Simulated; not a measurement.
**Energy ranking of GaAu structures**

The calculation used an electronic-structure code, DFT PBE, scalar-relativistic, plane waves, PAW. All cells share a 420 eV cutoff and Γ-centred k meshes spaced at most 0.3 Å⁻¹ (0.19 for metals, 2π included).

Temperature and zero-point effects are left out. Larger cells and other orderings weren't all tried, so the list isn't exhaustive. For metals, differences of a few meV/atom aren't resolved. Spin–orbit coupling is left out. No run is spin-polarised.

```
#               started from       space group  atoms  V (Å³/atom)  ΔE (meV/atom)  gap on mesh (eV)  rattle test
1              database cell     Pnma (No. 62)      8         18.4              0              0.00            -
2             a rattled cell     C2/m (No. 12)      4         19.2             68              0.00            -
3  CuPt (L1_1) type, changed    R-3m (No. 166)      2         19.8             84              0.00            -
4           CuAu (L1_0) type  P4/mmm (No. 123)      2         18.1            160              0.00  falls lower
5           zinc blende type   F-43m (No. 216)      2         25.5            229              0.00            -
```

The lowest structure: Space group Pnma (No. 62), orthorhombic, a = 6.173 Å, b = 3.708 Å, c = 6.446 Å. Ga is coordinated by 6 Au at 2.64–2.78 Å and 2 Ga at 3.05 Å; Au is coordinated by 6 Ga at 2.64–2.78 Å and 4 Au at 3.05–3.19 Å (next Au at 3.71 Å). Its energy against the elements is -0.23 eV/atom. Formation energies are uncorrected and refer to the lowest elemental structures computed at the same level.

```xyz
8
Lattice="6.1734 0.0000 0.0000 0.0000 3.7079 0.0000 0.0000 0.0000 6.4459" Properties=species:S:1:pos:R:3 pbc="T T T"
Ga    5.0653    2.7809    3.7160
Ga    1.1081    0.9270    2.7299
Ga    4.1948    0.9270    0.4930
Ga    1.9786    2.7809    5.9529
Au    6.1389    2.7809    1.2120
Au    0.0345    0.9270    5.2339
Au    3.1212    0.9270    4.4349
Au    3.0522    2.7809    2.0110
```

The second: Space group C2/m (No. 12), monoclinic, a = 7.483 Å, b = 5.640 Å, c = 3.863 Å, β = 109.4°. Around Ga lie 2 Au at 2.62 Å, 4 Au at 2.79–2.80 Å and 2 Ga at 2.80–2.84 Å; around Au lie 2 Ga at 2.62 Å, 4 Ga at 2.79–2.80 Å, 1 Au at 2.87 Å and 2 Au at 3.14 Å.

Run times: 9 of the runs behind this took 5.2 s to 8.8 min of wall time each (median 79 s), on one thread of various AMD EPYC and Intel Xeon processors (where recorded). Launch command of the longest: `dft run input.yaml --threads 1 --pin off --max-ram 2560MiB --backend cpu --events-out ev --progress --plain --runs-dir out`. Some hosts were shared, so the times are rough. The program was a development build.
